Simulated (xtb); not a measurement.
xtb input (GFN1-xTB):

```bash
xtb mol.xyz --gfn 1 --opt tight --chrg 0 --uhf 0
```
mol.xyz:
```
5

C     -0.00768397     0.00047609     0.45577993
H     -0.02591434     0.00160561     1.53712694
Cl     0.01488659     1.69164517    -0.08530085
Cl     1.45955078    -0.85759891    -0.05828251
Cl    -1.47020100    -0.83430874    -0.10769937
```

Output:

```
           -------------------------------------------------
          |                Calculation Setup                |
           -------------------------------------------------

           -------------------------------------------------
          |                 G F N 1 - x T B                 |
           -------------------------------------------------

        Reference                      10.1021/acs.jctc.7b00118
      * Hamiltonian:
        H0-scaling (s, p, d)           1.850000    2.250000    2.000000
        zeta-weighting                 0.000000
      * Dispersion:
        s8                             2.400000
        a1                             0.630000
        a2                             5.000000
        s9                             0.000000
      * Repulsion:
        kExp                           1.500000
        rExp                           1.000000
      * Coulomb:
        alpha                          2.000000
        third order                    atomic
        anisotropic                    false
      * Halogen bond correction:
        rad-scale                      1.300000
        damping                        0.440000

          ...................................................
          :                      SETUP                      :
          :.................................................:
          :  # basis functions                  36          :
          :  # atomic orbitals                  33          :
          :  # shells                           13          :
          :  # electrons                        26          :
          :  # halogen bonds                     0          :
          :  max. iterations                   250          :
          :  Hamiltonian                  GFN1-xTB          :
          :  restarted?                      false          :
          :  GBSA solvation                  false          :
          :  PC potential                    false          :
          :  electronic temp.          300.0000000     K    :
          :  accuracy                    1.0000000          :
          :  -> integral cutoff          0.2500000E+02      :
          :  -> integral neglect         0.1000000E-07      :
          :  -> SCF convergence          0.1000000E-05 Eh   :
          :  -> wf. convergence          0.2000000E-04 e    :
          :  Broyden damping             0.4000000          :
          :  net charge                          0          :
          :  unpaired electrons                  0          :
          ...................................................

 iter      E             dE          RMSdq      gap      omega  full diag
   1    -15.3845154 -0.153845E+02  0.527E+00    6.12       0.0  T
   2    -15.4233111 -0.387958E-01  0.345E+00    5.65       1.0  T
   3    -15.4248203 -0.150922E-02  0.169E+00    5.75       1.0  T
   4    -15.4252309 -0.410548E-03  0.109E-01    5.68       1.0  T
   5    -15.4252561 -0.252478E-04  0.520E-02    5.70       1.0  T
   6    -15.4252687 -0.125756E-04  0.418E-03    5.70      10.7  T
   7    -15.4252688 -0.453334E-07  0.131E-03    5.70      34.3  T
[...]
         :: SCC energy               -15.426523344793 Eh    ::
         :: -> electrostatic           0.011200606151 Eh    ::
         :: repulsion energy           0.036225340367 Eh    ::
         :: dispersion energy         -0.002040577548 Eh    ::
         :: halogen bond corr.         0.000000000000 Eh    ::
         :: add. restraining           0.000000000000 Eh    ::
         :: total charge               0.000000000000 e     ::
         :::::::::::::::::::::::::::::::::::::::::::::::::::::

           -------------------------------------------------
          |                Property Printout                |
           -------------------------------------------------

    * Orbital Energies and Occupations

         #    Occupation            Energy/Eh            Energy/eV
      -------------------------------------------------------------
         1        2.0000           -0.9353018             -25.4509
         2        2.0000           -0.9337928             -25.4098
         3        2.0000           -0.9337928             -25.4098
         4        2.0000           -0.6770852             -18.4244
         5        2.0000           -0.5969808             -16.2447
         6        2.0000           -0.5754949             -15.6600
         7        2.0000           -0.5754949             -15.6600
         8        2.0000           -0.4911919             -13.3660
         9        2.0000           -0.4911919             -13.3660
        10        2.0000           -0.4729270             -12.8690
        11        2.0000           -0.4729270             -12.8690
        12        2.0000           -0.4682119             -12.7407
        13        2.0000           -0.4668570             -12.7038 (HOMO)
        14                         -0.2516828              -6.8486 (LUMO)
        15                         -0.2085394              -5.6746
        16                         -0.2085394              -5.6746
        17                         -0.1185901              -3.2270
        18                         -0.0663106              -1.8044
        19                         -0.0637990              -1.7361
        20                         -0.0637990              -1.7361
        21                         -0.0611369              -1.6636
        22                         -0.0611369              -1.6636
        23                         -0.0589475              -1.6040
        24                         -0.0578939              -1.5754
       ...                                ...                  ...
        33                          0.3183733               8.6634
      -------------------------------------------------------------
                  HL-Gap            0.2151742 Eh            5.8552 eV
             Fermi-level           -0.3592699 Eh           -9.7762 eV

  Mulliken/CM5 charges         n(s)   n(p)   n(d)
     1C     0.25744  0.20897   1.086  2.657  0.000
     2H     0.04785  0.10769   0.952  0.000  0.000
     3Cl   -0.10177 -0.10556   1.947  5.166 -0.012
     4Cl   -0.10177 -0.10556   1.947  5.166 -0.012
     5Cl   -0.10177 -0.10556   1.947  5.166 -0.012

Wiberg/Mayer (AO) data.
Note: The following floating-point exceptions are signalling: IEEE_DENORMAL
normal termination of xtb
largest (>0.10) Wiberg bond orders for each atom

 ---------------------------------------------------------------------------
     #   Z sym  total        # sym  WBO       # sym  WBO       # sym  WBO
 ---------------------------------------------------------------------------
     1   6 C    3.921 --     2 H    0.991     3 Cl   0.976     5 Cl   0.976
                             4 Cl   0.976
     2   1 H    1.033 --     1 C    0.991
     3  17 Cl   1.065 --     1 C    0.976
     4  17 Cl   1.065 --     1 C    0.976
     5  17 Cl   1.065 --     1 C    0.976
 ---------------------------------------------------------------------------

Topologies differ in total number of bonds
Writing topology from bond orders to xtbtopo.mol

 dipole moment from electron density (au)
     X       Y       Z
  -0.0096   0.0006   0.5672  total (Debye):    1.442

           -------------------------------------------------
          |                Geometry Summary                 |
           -------------------------------------------------

      molecular mass/u    :      119.3774894
   center of mass at/Å    :        0.0003378      -0.0000209      -0.0200381
  moments of inertia/u·Å² :        0.1548468E+03   0.1548468E+03   0.2981765E+03
rotational constants/cm⁻¹ :        0.1088665E+00   0.1088665E+00   0.5653576E-01

 * 4 selected distances

     #   Z          #   Z                                           value/Å
     1   6 C        2   1 H                                       1.0890731 (min)
     1   6 C        3  17 Cl                                      1.7621438
     1   6 C        4  17 Cl                                      1.7621438 (max)
     1   6 C        5  17 Cl                                      1.7621438

 * 2 distinct bonds (by element types)

   Z      Z             #   av. dist./Å        max./Å        min./Å
   1 H    6 C           1     1.0890731     1.0890731     1.0890731
   6 C   17 Cl          3     1.7621438     1.7621438     1.7621438

optimized geometry written to: xtbopt.xyz

           -------------------------------------------------
          | TOTAL ENERGY              -15.392338581974 Eh   |
          | GRADIENT NORM               0.000267145581 Eh/α |
          | HOMO-LUMO GAP               5.855189100691 eV   |
           -------------------------------------------------

------------------------------------------------------------------------
------------------------------------------------------------------------
 total:
 SCF:
 ANC optimizer:
```
